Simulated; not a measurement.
# CH3Si+ (triplet): one geometry, many settings

What do other methods and options give for CH3Si+ (triplet) at this geometry, and how long do they take?

The runs use an electronic-structure code, Gaussian basis; the settings change from run to run.

17 further runs of the same task are left out: 6 that didn't finish, 11 set aside as unsound or not needed.

## Step 1: The system

The geometry is a PBE0/def2-TZVP stationary point (not a proven minimum) of the parent state, kept for this charge and spin.

5 atoms, charge 1, spin multiplicity 3.

Atoms are counted from 1 here; the program's logs count them from 0.

Bond lengths: Si1–C2 1.890 Å, Si1–H3 1.488 Å, Si1–H4 1.488 Å, Si1–H5 1.492 Å. Angles: C2–Si1–H3 112.5°, C2–Si1–H4 112.5°, C2–Si1–H5 101.7°, H3–Si1–H4 109.7°, H3–Si1–H5 110.2°, H4–Si1–H5 110.2°.

Coordinates:

```xyz
5
charge 1, multiplicity 3
Si   -0.0027    0.0000    0.4927
C     0.0237    0.0000   -1.3968
H     0.6305   -1.2164    1.0698
H     0.6307    1.2163    1.0698
H    -1.4681    0.0001    0.7752
```

## Step 2: MP2 on UHF/def2-mTZVP

in.yaml reads:

```yaml
crystal:
  periodic: [false, false, false]
  atoms:
    - {symbol: Si, position_ang: [-0.002716, 0.000000, 0.492711]}
    - {symbol: C, position_ang: [0.023717, -0.000001, -1.396758]}
    - {symbol: H, position_ang: [0.630455, -1.216386, 1.069825]}
    - {symbol: H, position_ang: [0.630650, 1.216284, 1.069826]}
    - {symbol: H, position_ang: [-1.468051, 0.000117, 0.775218]}
basis:
  gaussian: {orbitals: def2-mTZVP}
total_charge: 1
magnetization: {spin_polarized: true, initial_magnetization: 2}
correlation: {method: mp2, electrons: outside_noble_gas}
output: {forces: true}
```

Started as:

```
$ dft run in.yaml --threads 1 --pin off --events-out ev --progress --plain --max-ram 2393MiB
```

Log, shortened:

```text
Functional definition: HF
  name "HF"
  cite "Fock, Z. Phys. 61, 126 (1930) doi:10.1007/BF01340294"
  parent pbe
[...]
465 factors; integrals over basis functions are off by at most 1.3e-3 eV
[...]
mean field -8926.84322888 eV, -328.0554378296 hartree, gradient 2.6e-6 eV, S^2 2.007168; 11 other end points of the search recorded, 0 dependent functions left out
6 core orbitals not correlated: weight in the atoms' cores, before any rotation towards them, 1.000 or more for the frozen orbitals, at most 0.000 for the correlated occupied ones
reference -8926.84322888 eV, -328.0554378296 hartree; 6, 4 occupied and 38, 40 virtual orbitals, 465 factors
second order -3.48079134 eV of doubles, -0.00000000 eV of singles
[...]
Total energy: -8930.32402021 eV, -328.1833545519 hartree
Atom 0 at    -0.002716     0.000000     0.492711 Å, force     0.174882    -0.000016     3.359339 eV/Å
Atom 1 at     0.023717    -0.000001    -1.396758 Å, force    -0.108248     0.000009    -1.082641 eV/Å
Atom 2 at     0.630455    -1.216386     1.069825 Å, force    -0.041992     0.022374    -0.749676 eV/Å
Atom 3 at     0.630650     1.216284     1.069826 Å, force    -0.041995    -0.022366    -0.749676 eV/Å
Atom 4 at    -1.468051     0.000117     0.775218 Å, force     0.017353    -0.000001    -0.777346 eV/Å
Dipole moment:     0.001681     0.000000    -0.410017 e Å
```

Wall time 1.8 s (1 thread of Arm Neoverse V1, shared host).

From the report: ⟨S²⟩ of the determinant 2.007 (pure triplet: 2.00).

## Step 3: HF/6-31G

Changes to in.yaml since step 2:

```diff
@@ -9,6 +9,6 @@
 basis:
-  gaussian: {orbitals: def2-mTZVP}
+  gaussian: {orbitals: 6-31G}
 total_charge: 1
-magnetization: {spin_polarized: true, initial_magnetization: 2}
-correlation: {method: mp2, electrons: outside_noble_gas}
-output: {forces: true}
+magnetization: {spin_polarized: false, initial_magnetization: 2}
+hamiltonian: {xc: hf}
+output: {forces: true, orbitals: {seedname: orbitals}}
```

The command is unchanged.

Log, shortened:

```text
Functional definition: HF
  name "HF"
  cite "Fock, Z. Phys. 61, 126 (1930) doi:10.1007/BF01340294"
  parent pbe
[...]
363 factors; integrals over basis functions are off by at most 1.8e-4 eV
[...]
mean field -8924.57967905 eV, -327.9722539079 hartree, gradient 3.6e-6 eV, S^2 2.000000; 3 other end points of the search recorded, 0 dependent functions left out
[...]
reference -8924.57967905 eV, -327.9722539079 hartree; 12, 10 occupied and 16, 18 virtual orbitals, 363 factors
Total energy: -8924.57967905 eV, -327.9722539079 hartree
Atom 0 at    -0.002716     0.000000     0.492711 Å, force    -0.114878     0.000007     4.395307 eV/Å
Atom 1 at     0.023717    -0.000001    -1.396758 Å, force     0.047509    -0.000003    -2.347687 eV/Å
Atom 2 at     0.630455    -1.216386     1.069825 Å, force     0.016218    -0.039358    -0.714659 eV/Å
Atom 3 at     0.630650     1.216284     1.069826 Å, force     0.016224     0.039356    -0.714659 eV/Å
Atom 4 at    -1.468051     0.000117     0.775218 Å, force     0.034927    -0.000002    -0.618303 eV/Å
Dipole moment:     0.017827    -0.000001    -0.518753 e Å
```

Run time: 0.36 s. Hardware: 1 thread of Arm Neoverse V1, shared host.

## Step 4: CCSD on ROHF/cc-pVDZ

Changes to in.yaml since step 3:

```diff
@@ -9,6 +9,7 @@
 basis:
-  gaussian: {orbitals: 6-31G}
+  gaussian: {orbitals: cc-pVDZ, point_charges: [{charge: 1.00, position_ang: [4.736, 0.431, -0.188]}]}
 total_charge: 1
 magnetization: {spin_polarized: false, initial_magnetization: 2}
-hamiltonian: {xc: hf}
-output: {forces: true, orbitals: {seedname: orbitals}}
+correlation: {method: ccsd, electrons: valence, diis_vectors: 12}
+scf: {lower_state_search: off}
+output: {forces: true}
```

Launched as before.

Log, shortened:

```text
Functional definition: HF
  name "HF"
  cite "Fock, Z. Phys. 61, 126 (1930) doi:10.1007/BF01340294"
  parent pbe
[...]
444 factors; integrals over basis functions are off by at most 1.1e-3 eV
[...]
mean field -8923.65541120 eV, -327.9382876907 hartree, gradient 1.4e-6 eV, S^2 2.000000; 0 other end points of the search recorded, 0 dependent functions left out
6 core orbitals not correlated: weight in the atoms' cores, before any rotation towards them, 1.000 or more for the frozen orbitals, at most 0.000 for the correlated occupied ones
reference -8923.65541120 eV, -327.9382876907 hartree; 6, 4 occupied and 35, 37 virtual orbitals, 444 factors
second order -4.00116166 eV of doubles, -0.06398107 eV of singles
cycle   1  -4.87363160 eV  change   -8.1e-1 eV  update   8.2e-2
[...]
cycle  33  -5.30410833 eV  change    2.8e-8 eV  update   3.3e-8
[...]
Total energy: -8928.95951953 eV, -328.1332100767 hartree
Atom 0 at    -0.002716     0.000000     0.492711 Å, force    -0.065648     0.012765     3.146773 eV/Å
Atom 1 at     0.023717    -0.000001    -1.396758 Å, force    -0.342981    -0.041325    -1.347845 eV/Å
Atom 2 at     0.630455    -1.216386     1.069825 Å, force     0.094095    -0.216825    -0.599177 eV/Å
Atom 3 at     0.630650     1.216284     1.069826 Å, force     0.095686     0.186766    -0.590229 eV/Å
Atom 4 at    -1.468051     0.000117     0.775218 Å, force    -0.338376     0.002521    -0.638270 eV/Å
Dipole moment:    -0.164455    -0.021358    -0.328249 e Å
Checks for a lower state left out: starts, cluster_reference, orbital_swaps, neighbouring_geometries, increment
```

Wall time 5 s (1 thread of Arm Neoverse V1, shared host).

From the report: correlation -5.3041 eV; T1 0.037; largest double amplitude 0.06.

## Step 5: CISD/6-31++G**

Changes to in.yaml since step 4:

```diff
@@ -9,7 +9,5 @@
 basis:
-  gaussian: {orbitals: cc-pVDZ, point_charges: [{charge: 1.00, position_ang: [4.736, 0.431, -0.188]}]}
+  gaussian: {orbitals: "6-31++G**"}
 total_charge: 1
 magnetization: {spin_polarized: false, initial_magnetization: 2}
-correlation: {method: ccsd, electrons: valence, diis_vectors: 12}
-scf: {lower_state_search: off}
-output: {forces: true}
+correlation: {active_space: {ras: {orbitals: [4, 2, 48], electrons: 10, max_holes: 2, max_particles: 2}, fixed_orbitals: true}}
```

Same command.

Log:

```text
Functional definition: HF
  name "HF"
  cite "Fock, Z. Phys. 61, 126 (1930) doi:10.1007/BF01340294"
  parent pbe
  exchange = exact_x
  correlation = 0
527 factors; integrals over basis functions are off by at most 1.7e-3 eV
mean field evaluation 1: about -8924.2704 eV, gradient 1.2e1 eV
mean field evaluation 2: about -8924.3092 eV, gradient 1.2e1 eV
mean field evaluation 4: about -8926.1816 eV, gradient 2.0e0 eV
mean field evaluation 8: about -8926.2472 eV, gradient 3.4e-1 eV
mean field evaluation 16: about -8926.2493 eV, gradient 1.5e-6 eV
mean field evaluation 32: about -8921.7547 eV, gradient 1.3e-1 eV
mean field evaluation 64: about -8926.1351 eV, gradient 4.0e-1 eV
mean field evaluation 96: about -8921.7547 eV, gradient 1.3e-1 eV
mean field -8926.24928349 eV, -328.0336107393 hartree, gradient 1.5e-6 eV, S^2 2.000000; 9 other end points of the search recorded, 0 dependent functions left out
reference -8926.24928349 eV, -328.0336107393 hartree; 12, 10 occupied and 48, 50 virtual orbitals, 527 factors
state -8931.01023752 eV, -328.2085725726 hartree
Total energy: -8931.01023752 eV, -328.2085725726 hartree
```

It took 5.5 s on 1 thread of Arm Neoverse V1, shared host.

From the report: 164,890 determinants.

## Step 6: MRCISD+Q(relaxed)(4,3)/STO-3G

Changes to in.yaml since step 5:

```diff
@@ -9,5 +9,8 @@
 basis:
-  gaussian: {orbitals: "6-31++G**"}
+  gaussian: {orbitals: STO-3G}
 total_charge: 1
 magnetization: {spin_polarized: false, initial_magnetization: 2}
-correlation: {active_space: {ras: {orbitals: [4, 2, 48], electrons: 10, max_holes: 2, max_particles: 2}, fixed_orbitals: true}}
+hamiltonian: {pseudopotentials: {relativity: scalar}}
+correlation: {method: fic_mrcisd_q_relaxed, electrons: all, active_space: {window: {electrons: 4, orbitals: 3}}}
+accuracy: high
+scf: {lower_state_search: light}
```

Launched as before.

Log, shortened:

```text
Functional definition: HF
  name "HF"
  cite "Fock, Z. Phys. 61, 126 (1930) doi:10.1007/BF01340294"
  parent pbe
[...]
292 factors; integrals over basis functions are off by at most 2.8e-9 eV
[...]
mean field -8838.36776000 eV, -324.8040243193 hartree, gradient 4.9e-8 eV, S^2 2.000000; 6 other end points of the search recorded, 0 dependent functions left out
reference -8838.36776000 eV, -324.8040243193 hartree; 12, 10 occupied and 5, 7 virtual orbitals, 292 factors
state -8838.36776000 eV, -324.8040243193 hartree
contracted CI cycle   1: correlation 0.00000000 eV, 0.0000000000 hartree, residual 1.02e1 eV
contracted CI cycle   2: correlation -2.21180711 eV, -0.0812824121 hartree, residual 3.11e0 eV
contracted CI cycle   3: correlation -2.32624996 eV, -0.0854881092 hartree, residual 7.61e-1 eV
contracted CI cycle   4: correlation -2.34222974 eV, -0.0860753554 hartree, residual 4.03e-1 eV
[...]
contracted CI cycle   9: correlation -2.34691571 eV, -0.0862475615 hartree, residual 5.05e-3 eV
contracted CI cycle  10: correlation -2.34691633 eV, -0.0862475843 hartree, residual 2.11e-3 eV
contracted CI cycle  11: correlation -2.34691646 eV, -0.0862475893 hartree, residual 1.12e-3 eV
contracted CI cycle  12: correlation -2.34691652 eV, -0.0862475912 hartree, residual 7.73e-4 eV
contracted CI cycle  13: correlation -2.34691653 eV, -0.0862475917 hartree, residual 3.34e-4 eV
contracted CI cycle  14: correlation -2.34691653 eV, -0.0862475917 hartree, residual 1.04e-4 eV
contracted CI cycle  15: correlation -2.34691653 eV, -0.0862475917 hartree, residual 2.97e-5 eV
contracted CI cycle  16: correlation -2.34691653 eV, -0.0862475917 hartree, residual 1.20e-5 eV
state -8838.36776000 eV, -324.8040243193 hartree; corrected -8840.89081432 eV, -324.8967448554 hartree
WARN: 1 active orbitals are nearly empty or full. The corrections depend on them more than the energy does, and are more stable in an active space without them
Total energy: -8840.89081432 eV, -324.8967448554 hartree
Relativity: scalar
```

Wall time 0.78 s (1 thread of Arm Neoverse V1, shared host).

From the report: 4 determinants; active occupations 2.00, 1.00, 1.00. The report marks this result as in doubt.

## Step 7: BCCD(T)/cc-pVDZ

in.yaml reads:

```yaml
crystal:
  periodic: [false, false, false]
  atoms:
    - {symbol: Si, position_ang: [-0.002716, 0.000000, 0.492711]}
    - {symbol: C, position_ang: [0.023717, -0.000001, -1.396758]}
    - {symbol: H, position_ang: [0.630455, -1.216386, 1.069825]}
    - {symbol: H, position_ang: [0.630650, 1.216284, 1.069826]}
    - {symbol: H, position_ang: [-1.468051, 0.000117, 0.775218]}
basis:
  gaussian: {orbitals: cc-pVDZ}
total_charge: 1
magnetization: {spin_polarized: false, initial_magnetization: 2}
hamiltonian: {xc: {name: PBE0}}
correlation: {method: bccd_t, electrons: outside_noble_gas, diis_vectors: 4}
scf: {omitted_lower_state_checks: [cluster_reference]}
```

The command is unchanged.

Log, shortened:

```text
Functional definition: PBE0
  name "PBE0"
  cite "Adamo & Barone, J. Chem. Phys. 110, 6158 (1999) doi:10.1063/1.478522"
  cite "Perdew, Burke & Ernzerhof, Phys. Rev. Lett. 77, 3865 (1996) doi:10.1103/PhysRevLett.77.3865"
  parent pbe
[...]
444 factors; integrals over basis functions are off by at most 1.1e-3 eV
[...]
mean field -8942.77079757 eV, -328.6407651829 hartree, gradient 9.7e-6 eV, S^2 2.000000; 2 other end points of the search recorded, 0 dependent functions left out
6 core orbitals not correlated: weight in the atoms' cores, before any rotation towards them, 1.000 or more for the frozen orbitals, at most 0.000 for the correlated occupied ones
reference -8926.02390787 eV, -328.0253283381 hartree; 6, 4 occupied and 35, 37 virtual orbitals, 444 factors
second order -4.50830197 eV of doubles, -0.40787196 eV of singles
cycle   1  -5.44550954 eV  change   -5.4e-1 eV  update   9.3e-2
[...]
cycle  17  -5.78894285 eV  change    8.3e-6 eV  update   9.2e-6
perturbative correction -0.15967724 eV, -0.0058680302 hartree
Total energy: -8931.97252797 eV, -328.2439360943 hartree
Checks for a lower state left out: cluster_reference
```

Run time: 4 s. Hardware: 1 thread of Arm Neoverse V1, shared host.

From the report: correlation -5.9486 eV; largest double amplitude 0.06.

## Step 8: CCSD(T) on ROHF/cc-pVDZ

Changes to in.yaml since step 7:

```diff
@@ -12,4 +12,2 @@
 magnetization: {spin_polarized: false, initial_magnetization: 2}
-hamiltonian: {xc: {name: PBE0}}
-correlation: {method: bccd_t, electrons: outside_noble_gas, diis_vectors: 4}
-scf: {omitted_lower_state_checks: [cluster_reference]}
+correlation: {method: ccsd_t, electrons: valence}
```

Same command.

Log, shortened:

```text
Functional definition: HF
  name "HF"
  cite "Fock, Z. Phys. 61, 126 (1930) doi:10.1007/BF01340294"
  parent pbe
[...]
444 factors; integrals over basis functions are off by at most 1.1e-3 eV
[...]
mean field -8926.59031275 eV, -328.0461433332 hartree, gradient 2.7e-6 eV, S^2 2.000000; 7 other end points of the search recorded, 0 dependent functions left out
[...]
determinant -8926.59031275 eV, -328.0461433332 hartree, with singles and doubles -8931.87739178 eV, -328.2404399039 hartree
determinant -8926.48835997 eV, -328.0423966376 hartree, with singles and doubles -8931.76325206 eV, -328.2362453466 hartree
determinant -8924.21878244 eV, -327.9589912018 hartree, with singles and doubles -8929.83376523 eV, -328.1653380135 hartree
determinant -8926.59031275 eV, -328.0461433332 hartree, with singles and doubles -8931.87816792 eV, -328.2404684267 hartree
determinant -8926.48835997 eV, -328.0423966376 hartree, with singles and doubles -8931.76435842 eV, -328.2362860045 hartree
[...]
6 core orbitals not correlated: weight in the atoms' cores, before any rotation towards them, 1.000 or more for the frozen orbitals, at most 0.000 for the correlated occupied ones
reference -8926.59031275 eV, -328.0461433332 hartree; 6, 4 occupied and 35, 37 virtual orbitals, 444 factors
second order -3.98730334 eV of doubles, -0.06407001 eV of singles
cycle   1  -5.28785110 eV  change    4.1e-6 eV  update   2.8e-6
perturbative correction -0.14528360 eV, -0.0053390740 hartree
Total energy: -8932.02344745 eV, -328.2458073508 hartree
```

Wall time 4.5 s (1 thread of Arm Neoverse V1, shared host).

From the report: correlation -5.4331 eV; T1 0.036; largest double amplitude 0.06.

## Step 9: NEVPT2(2,3)/6-31G*

Changes to in.yaml since step 8:

```diff
@@ -9,5 +9,6 @@
 basis:
-  gaussian: {orbitals: cc-pVDZ}
+  gaussian: {orbitals: "6-31G*"}
 total_charge: 1
 magnetization: {spin_polarized: false, initial_magnetization: 2}
-correlation: {method: ccsd_t, electrons: valence}
+correlation: {method: sc_nevpt2, electrons: all, active_space: {window: {electrons: 2, orbitals: 3}}}
+accuracy: high
```

Launched as before.

Log, shortened:

```text
Functional definition: HF
  name "HF"
  cite "Fock, Z. Phys. 61, 126 (1930) doi:10.1007/BF01340294"
  parent pbe
[...]
838 factors; integrals over basis functions are off by at most 4.0e-9 eV
[...]
mean field -8926.09704304 eV, -328.0280160059 hartree, gradient 8.7e-8 eV, S^2 2.000000; 6 other end points of the search recorded, 0 dependent functions left out
reference -8926.09704304 eV, -328.0280160059 hartree; 12, 10 occupied and 28, 30 virtual orbitals, 838 factors
state -8926.09704304 eV, -328.0280160059 hartree
state -8926.09704304 eV, -328.0280160059 hartree; corrected -8929.94020120 eV, -328.1692494631 hartree
WARN: 1 active orbitals are nearly empty or full. The corrections depend on them more than the energy does, and are more stable in an active space without them
Total energy: -8929.94020120 eV, -328.1692494631 hartree
```

Wall time 2.3 s (1 thread of Arm Neoverse V1, shared host).

From the report: 4 determinants; active occupations 1.00, 1.00, 0.00. The report marks this result as in doubt.

## Step 10: CCSDT/6-31G*

Changes to in.yaml since step 9:

```diff
@@ -9,6 +9,6 @@
 basis:
-  gaussian: {orbitals: "6-31G*"}
+  gaussian: {orbitals: "6-31G*", point_charges: [{charge: 1.00, position_ang: [3.286, -0.424, 0.376]}]}
 total_charge: 1
-magnetization: {spin_polarized: false, initial_magnetization: 2}
-correlation: {method: sc_nevpt2, electrons: all, active_space: {window: {electrons: 2, orbitals: 3}}}
-accuracy: high
+magnetization: {spin_polarized: true, initial_magnetization: 2}
+hamiltonian: {xc: {name: PBE0}}
+correlation: {method: ccsdt, electrons: valence}
```

Same command.

Log, shortened:

```text
Functional definition: PBE0
  name "PBE0"
  cite "Adamo & Barone, J. Chem. Phys. 110, 6158 (1999) doi:10.1063/1.478522"
  cite "Perdew, Burke & Ernzerhof, Phys. Rev. Lett. 77, 3865 (1996) doi:10.1103/PhysRevLett.77.3865"
  parent pbe
[...]
751 factors; integrals over basis functions are off by at most 1.2e-7 eV
[...]
mean field -8938.47349316 eV, -328.4828421588 hartree, gradient 2.7e-7 eV, S^2 2.013833; 2 other end points of the search recorded, 0 dependent functions left out
6 core orbitals not correlated: weight in the atoms' cores, before any rotation towards them, 1.000 or more for the frozen orbitals, at most 0.000 for the correlated occupied ones
reference -8921.71984872 eV, -327.8671570817 hartree; 6, 4 occupied and 28, 30 virtual orbitals, 751 factors
second order -3.92087149 eV of doubles, -0.31034222 eV of singles
cycle   1  -4.63034686 eV  change   -4.1e-1 eV  update   9.6e-2
[...]
cycle  35  -5.16450362 eV  change   -3.9e-7 eV  update   1.2e-6
Total energy: -8926.88435234 eV, -328.0569490890 hartree
```

Wall time 23 s (1 thread of Arm Neoverse V1, shared host).

From the report: ⟨S²⟩ of the determinant 2.014 (pure triplet: 2.00); correlation -5.1645 eV; T1 0.017; largest double amplitude 0.07. The orbitals are Kohn-Sham ones, so correlation energy and T1 don't compare with those on Hartree-Fock orbitals.

## Step 11: The runs in one table

Where basis and cores are those of an earlier UCCSDT(Q)/cc-pVDZ run (-8932.0772 eV), and the state is the same kind, the miss against it is given. † marks a result that the program doubts.

| level | correlated | functions | energy (eV) | from UCCSDT(Q) (meV) | time |
| --- | --- | --- | --- | --- | --- |
| MP2 on UHF/def2-mTZVP | outside noble gas | 50 | -8930.3240 |  | 1.8 s |
| HF/6-31G |  | 28 | -8924.5797 |  | 0.36 s |
| CCSD on ROHF/cc-pVDZ (beside a point charge) | valence | 47 | -8928.9595 |  | 5 s |
| CISD/6-31++G** | outside noble gas | 60 | -8931.0102 |  | 5.5 s |
| MRCISD+Q(relaxed)(4,3)/STO-3G (relativity set) † | all | 17 | -8840.8908 |  | 0.78 s |
| BCCD(T)/cc-pVDZ (on PBE0 orbitals) | outside noble gas | 47 | -8931.9725 | 104.7 | 4 s |
| CCSD(T) on ROHF/cc-pVDZ | valence | 47 | -8932.0234 | 53.8 | 4.5 s |
| NEVPT2(2,3)/6-31G* † | all | 40 | -8929.9402 |  | 2.3 s |
| CCSDT/6-31G* (beside a point charge, on PBE0 orbitals) | valence | 40 | -8926.8844 |  | 23 s |

## Step 12: Outcome

```
quantity                                                         value
    runs                                                             9
quickest                                              HF/6-31G, 0.36 s
 slowest  CCSDT/6-31G* (beside a point charge, on PBE0 orbitals), 23 s
```

In words: Total energies in different bases, with other cores or another treatment of relativity can't be set against each other. CCSDT/6-31G* (beside a point charge, on PBE0 orbitals) took 64 times as long as HF/6-31G; the jobs differ in more than the method. Among the correlated runs with a miss given, it spans +54 to +105 meV. Cores frozen from Kohn-Sham orbitals shift the total energy.
